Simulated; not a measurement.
EuO:
```xyz
2
Lattice="0.0000 2.5311 2.5311 2.5311 0.0000 2.5311 2.5311 2.5311 0.0000" Properties=species:S:1:pos:R:3 pbc="T T T"
Eu     0.0000     0.0000     0.0000
O      2.5311     2.5311     2.5311
```
The run started spin-polarised and ended ferromagnetic.

Relaxed with PBE.

Q: Which orbitals make up the states near the Fermi level in PBE in a plane-wave PAW code?

A: Within 0.5 eV of the Fermi level: Eu 4f 95 %. Projections are on Löwdin-orthogonalised atomic valence shells; empty p or d shells of many metals are not among them.

Q: Tabulate the density of states.

A: States/eV per cell of 2 atoms, in 0.25 eV bins, energy from the Fermi level.

```tsv
E (eV)	total	Eu 4f	O 2p	Eu 5d
-6.45	0.00	0.00	0.00	0.00
-6.20	0.08	0.00	0.05	0.03
-5.95	0.34	0.00	0.20	0.10
-5.70	1.02	0.01	0.65	0.24
-5.45	1.79	0.03	1.22	0.34
-5.20	2.02	0.04	1.47	0.31
-4.95	3.53	0.05	2.71	0.64
-4.70	3.71	0.07	2.93	0.58
-4.45	3.81	0.10	3.07	0.49
-4.20	4.92	0.17	4.06	0.48
-3.95	2.76	0.09	2.38	0.16
-3.70	0.03	0.00	0.02	0.00
-3.45	0.00	0.00	0.00	0.00
-3.20	0.00	0.00	0.00	0.00
-2.95	0.00	0.00	0.00	0.00
-2.70	0.00	0.00	0.00	0.00
-2.45	0.00	0.00	0.00	0.00
-2.20	0.00	0.00	0.00	0.00
-1.95	0.00	0.00	0.00	0.00
-1.70	0.00	0.00	0.00	0.00
-1.45	0.03	0.00	0.00	0.02
-1.20	0.16	0.03	0.00	0.13
-0.95	0.49	0.24	0.00	0.24
-0.70	2.93	2.53	0.00	0.38
-0.45	12.26	12.12	0.02	0.10
-0.20	11.57	11.20	0.16	0.18
0.05	0.95	0.72	0.07	0.14
0.30	0.45	0.16	0.04	0.23
0.55	0.50	0.12	0.04	0.31
0.80	0.58	0.10	0.05	0.39
1.05	0.66	0.09	0.06	0.46
1.30	0.79	0.09	0.08	0.56
1.55	1.02	0.10	0.11	0.71
1.80	1.16	0.11	0.14	0.78
2.05	1.35	0.14	0.18	0.88
2.30	1.32	0.13	0.21	0.82
2.55	1.02	0.11	0.11	0.62
2.80	1.25	0.12	0.15	0.77
3.05	1.55	0.17	0.17	0.97
3.30	1.78	0.30	0.16	1.06
3.55	2.17	0.66	0.15	1.06
3.80	2.74	1.35	0.13	0.97
4.05	6.44	5.54	0.07	0.68
4.30	9.59	8.75	0.06	0.69
4.55	8.81	7.15	0.24	1.18
4.80	3.71	1.56	0.18	1.62
```

Space group Fm-3m (rock salt). The PBE relaxation kept the symmetry of its start. Spin order of the final state: ferromagnetic, chosen from 4 collinear starts compared on coarse meshes (ties went to the first, and starts can fall back to one state), not a proven ground state. Textbook magnetic order: ferromagnetic. Caveat: open 4f shells can settle in a state that is not the lowest. No Hubbard U is applied. The measured gap is 1.12 eV (compiled measured gap; kind and temperature not stated; temperature not stated; sources disagree; as given in Manish Kothakonda, Aaron D. Kaplan, Eric B. Isaacs et al., ACS Materials Au (2022), arXiv:2208.02841), which this level misses. Scalar-relativistic: spin–orbit coupling is off unless named, which matters more the heavier the elements.

Potentials: the later of the program's two PAW sets.
